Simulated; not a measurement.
## Property card for PbO₂

PbO2:
```xyz
6
Lattice="4.9863 0.0000 0.0000 0.0000 4.9863 0.0000 0.0000 0.0000 3.4033" Properties=species:S:1:pos:R:3 pbc="T T T"
Pb     0.0000     0.0000     0.0000
Pb     2.4932     2.4932     1.7017
O      1.5322     1.5322     0.0000
O      0.9609     4.0254     1.7017
O      3.4541     3.4541     0.0000
O      4.0254     0.9609     1.7017
```

Space group P4_2/mnm (No. 136), rutile; conventional cell a = 4.986 Å, b = 4.986 Å, c = 3.403 Å, α = 90.00°, β = 90.00°, γ = 90.00°.

Method: DFT-r²SCAN with PAW potentials. The cell and atoms are relaxed at this level. Other levels are named where they apply.

Cell and energy:

```json
{
  "volume_per_atom": "14.10 Å³",
  "density": "9.39 g/cm³",
  "Formation energy from the elements (no fitted shifts)": "-0.94 eV/atom"
}
```

Electronic structure:

```json
{
  "electronic_character": "metallic (no gap)",
  "Density of states at the Fermi level": "0.04 states/eV per atom (mean over ±0.08 eV)",
  "Gap with spin–orbit coupling": "none (metallic)"
}
```

Mechanics:

```json
{
  "Bulk modulus (Birch–Murnaghan fit)": "133 GPa",
  "Pressure derivative B′": "6.0",
  "Elastic constants (relaxed ions, GPa)": "C11 = 152, C12 = 118, C13 = 125, C33 = 280, C44 = 48.0, C66 = 146",
  "mechanical_stability": "stable (all eigenvalues of C positive)",
  "hill_bulk_and_shear_moduli": "141 and 51.0 GPa",
  "Young's modulus": "137 GPa",
  "Poisson's ratio": "0.34",
  "debye_temperature_from_the_elastic_constants": "322 K"
}
```

Phonons:

```json
{
 "highest_zone_centre_frequency": "639 cm⁻¹",
 "zone_centre_stability": "no imaginary mode at Γ"
}
```

Charges:

```json
{
 "bader_charges": "Pb +2.20, O -1.10 e"
}
```

Measured values beside these (the calculation is for a static lattice, so differences also hold thermal and zero-point effects unless the basis says static lattice):

| quantity | measured | r²SCAN | basis and source |
|---|---|---|---|
| a (Å) | 4.958 | 4.986 | room temperature; as given in Zenji Hiroi, Progress in Solid State Chemistry (2015), arXiv:1503.02262 |
| c (Å) | 3.388 | 3.403 | room temperature; as given in Zenji Hiroi, Progress in Solid State Chemistry (2015), arXiv:1503.02262 |
| ΔH_f (eV/atom) | -0.95 | -0.94 | room temperature; 298 K; as given in arXiv:1811.08952 |

The cell was relaxed with r²SCAN under the symmetry of its start. A small band overlap can be real or an error of a semilocal functional. As this level gives no gap, shear constants depend on the k-mesh and smearing (Fermi–Dirac, 0.1 eV here). As this level gives no gap, phonon frequencies hold no LO–TO term and depend on the k-mesh and smearing (Fermi–Dirac, 0.1 eV here). The references are the lowest solids computed at this level, not always the standard phases (solids in place of the gases). Scalar-relativistic: spin–orbit coupling is off unless named, which matters more the heavier the elements.

Potentials: the later of the program's two PAW sets.
